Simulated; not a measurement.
Problem. Al (fcc (Cu type), Fm-3m) is relaxed with DFT-PBE with PAW potentials. What lattice parameters of the conventional cell result?

Solution. a = 4.040 Å.

Measured, for comparison: a (Å) 4.018 [static lattice; 0 K; as given in Daniel Mejia-Rodriguez, S. B. Trickey, Physical review. B. (2018), arXiv:1807.09216] against 4.040. The calculation is for a static lattice.

Symmetry was held in the PBE relaxation.

Potentials: the earlier of the program's two PAW sets.
